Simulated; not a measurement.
## Property card for HfRu

HfRu:
```
HfRu
1.0
    3.20849     0.00000     0.00000
    0.00000     3.20849     0.00000
    0.00000     0.00000     3.20849
Ru Hf
1 1
Direct
  0.50000   0.50000   0.50000
  0.00000   0.00000   0.00000
```

Space group Pm-3m (No. 221), CsCl type; conventional cell a = b = c = 3.2085 Å, α = β = γ = 90.00°.

Method: the unnamed program at the PBEsol level (PAW). Geometry: relaxed at this level of theory. Other levels are named where they apply.

Cell and energy:

```json
{
  "volume_per_atom": "16.51 Å³",
  "density": "14.05 g/cm³",
  "Formation energy from the elements (no fitted shifts)": "-0.76 eV/atom"
}
```

Electronic structure:

```json
{
 "electronic_character": "metallic (no gap)",
 "Density of states at the Fermi level": "0.17 states/eV per atom (mean over ±0.08 eV)",
 "Gap with spin–orbit coupling": "none (metallic)"
}
```

Mechanics:

```json
{
 "Bulk modulus (Birch–Murnaghan fit)": "212 GPa",
 "Pressure derivative B′": "4.2",
 "Elastic constants (relaxed ions, GPa)": "C11 = 394, C12 = 122, C44 = 85.3",
 "mechanical_stability": "stable (all eigenvalues of C positive)",
 "hill_bulk_and_shear_moduli": "213 and 103 GPa",
 "Young's modulus": "266 GPa",
 "Poisson's ratio": "0.29",
 "debye_temperature_from_the_elastic_constants": "353 K"
}
```

Phonons:

```json
{
  "highest_zone_centre_frequency": "171 cm⁻¹",
  "zone_centre_stability": "no imaginary mode at Γ"
}
```

Measured values beside these (the calculation is for a static lattice, so differences also hold thermal and zero-point effects unless the basis says static lattice):

| quantity | measured | PBEsol | basis and source |
|---|---|---|---|
| ΔH_f (eV/atom) | -0.95 | -0.76 | room temperature; 298 K; as given in Amanda Wang, Ryan Kingsbury, Matthew McDermott et al., Scientific Reports (2021), doi:10.1038/s41598-021-94550-5 |

The workflow started from an entry of the Crystallography Open Database (COD). Whether it is the stable phase at ambient conditions was not checked. Symmetry was held in the PBEsol relaxation. The run is not spin-polarised. As this level gives no gap, shear constants depend on the k-mesh and smearing (Fermi–Dirac, 0.1 eV here). As this level gives no gap, phonon frequencies hold no LO–TO term and depend on the k-mesh and smearing (Fermi–Dirac, 0.1 eV here). The references are the lowest solids computed at this level, not always the standard phases. Scalar-relativistic: spin–orbit coupling is off unless named, which matters more the heavier the elements.

Potentials: the later of the program's two PAW sets.
